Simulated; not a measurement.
**hcp Mg**

All values below come from HSE06 (plane waves, PAW).

Numerical settings: plane-wave cutoff 500 eV, 2×2×3 k mesh (along the axes of the cell as run), Fermi–Dirac smearing 0.1 eV, cell of 64 sites, scalar-relativistic PAW data made under PBE.

Cell: relaxed at this level.

| Item | Result |
|---|---|
| vacancy formation energy | 0.69 eV |

Measured, for comparison: vacancy formation energy 0.73 ± 0.2 eV (temperature not stated, midpoint of the printed range, monovacancy, sources range from 0.73 to 0.79; as tabulated in Houze et al. (2007), arXiv:0708.0075). Computed less measured: vacancy formation energy -0.040 eV (-0.040 eV to -0.10 eV over the range).

Note: the k mesh is coarse; hybrids on metals are sensitive to the k mesh and can open a false gap; energies are extrapolated to zero smearing, and mesh and cell size move such values by some hundredths of an eV or more, so the small difference from the measured value is not resolved here.

Computed values are for the static lattice.
